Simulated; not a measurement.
Rock-salt YN was calculated with PBE-D3(BJ) (plane waves, PAW).

Numerical settings: plane-wave cutoff 520 eV, 12×12×12 k mesh, Fermi–Dirac smearing 0.01 eV, scalar-relativistic PAW data made under PBE.

Computed at the level's own relaxed cell.

Q: Predict the Γ–Γ gap, equilibrium lattice constant a, pressure derivative B′ of the bulk modulus and bulk modulus.

A: 
Γ–Γ gap: 3.17 eV
equilibrium lattice constant a: 4.869 Å
pressure derivative B′ of the bulk modulus: 4.2
bulk modulus: 167 GPa

Measured, for comparison: lattice constant a 4.877 Å (temperature not stated, no zero-point or thermal correction; as tabulated in Soto et al. (2007), arXiv:cond-mat/0703568). Computed (rounded) less measured: lattice constant a -0.2 %.

Spin–orbit coupling is not included.

Computed values are for the static lattice.
